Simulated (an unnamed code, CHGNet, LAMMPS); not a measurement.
## Vacancy formation energy of fcc Pd: levels of theory against measurement

Reference value: 1.85 ± 0.2 eV (measured, not corrected to a static lattice, monovacancy; as tabulated in Mehl and Papaconstantopoulos (1996), arXiv:mtrl-th/9602003).

Q: What do EAM u3, CHGNet-r²SCAN, PBE, r²SCAN give, and how far is each from the reference?

A: 
| level (code) | value (eV) | difference (eV) |
|---|---|---|
| EAM u3 (LAMMPS) | 1.45 | -0.40 |
| CHGNet-r²SCAN (CHGNet) | 0.32 | -1.53 |
| PBE (unnamed code) | 1.18 | -0.67 |
| r²SCAN (unnamed code) | 1.21 | -0.64 |

Leaving aside EAM u3, which can be fitted to such values or carry a doubt: Nearest, and alike: r²SCAN (-0.64 eV), PBE (-0.67 eV). CHGNet-r²SCAN (-1.53 eV) misses by most. No level tried lands within the measurement's uncertainty of 0.2 eV.

Sites in the supercell: EAM u3 256, CHGNet-r²SCAN 108, PBE 256, r²SCAN 256. Each level is taken at its own relaxed cell. The unnamed code's density-functional and Hartree–Fock values are scalar-relativistic unless marked +SOC, with PAW data made under PBE.

Empirical potentials (EAM u3) are fitted to chosen data, which need not cover the solid at hand: agreement can be built in, and what lay outside the fit can be far off. Machine-learned potentials (CHGNet-r²SCAN) are trained on DFT data, which may include these solids.

Differences are worked out from the printed values.

The unnamed code is an electronic-structure program.
